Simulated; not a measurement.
Zr (hcp (Mg type)): measured values beside static-lattice DFT from the program (plane waves, PAW), each functional on its own relaxed cell.

Basis and source of the measured values:
- V: static lattice; 0 K; as given in K. Lejaeghere, V. Van Speybroeck, G. Van Oost et al., Critical reviews in solid state and materials sciences (2013), arXiv:1204.2733
- B₀: static lattice; 0 K; zero-point energy and finite temperature contributions removed; sources disagree; as given in Vázquez-Parga, Fernández-Martínez, Viñes, J. Chem. Theory Comput. (2023), doi:10.1021/acs.jctc.3c00612
- C11, C12, C13, C33, C44: 0 K or low temperature; 4 K; as given in Emmanuel Clouet, Physical Review B (2012), arXiv:1210.1082

```tsv
quantity	measured	LDA	PBE	PBEsol	r²SCAN	r²SCAN+D4
V (Å³/atom)	23.18	21.79	23.39	22.47	23.51	23.41
B₀ (GPa)	95.9	101	–	97.6	–	95.7
C11 (GPa)	155	128	–	135	–	146
C12 (GPa)	67.2	89.7	–	79.3	–	71.5
C13 (GPa)	64.6	81.0	–	72.7	–	63.3
C33 (GPa)	172	175	–	172	–	170
C44 (GPa)	36.3	18.0	–	22.5	–	31.2
```

Errors where the measurement is reduced to the static lattice: V: LDA -6.0 %, PBE 0.9 %, PBEsol -3.1 %, r²SCAN 1.4 %, r²SCAN+D4 1.0 %.

Where the basis is not the static lattice, differences also hold thermal and zero-point effects, which the calculations leave out.

All cells were relaxed under the symmetry of their starts (and spin orders); stability against distortions was not tested throughout. Named crystals with no word on spin ran without spin polarisation. Spin–orbit coupling is left out wherever it is not named.

Potentials: the earlier of the program's two PAW sets. The files were generated under PBE; for other functionals the program regenerates the frozen cores, and for LDA and PBEsol the local potential too.

The program is a plane-wave DFT code.
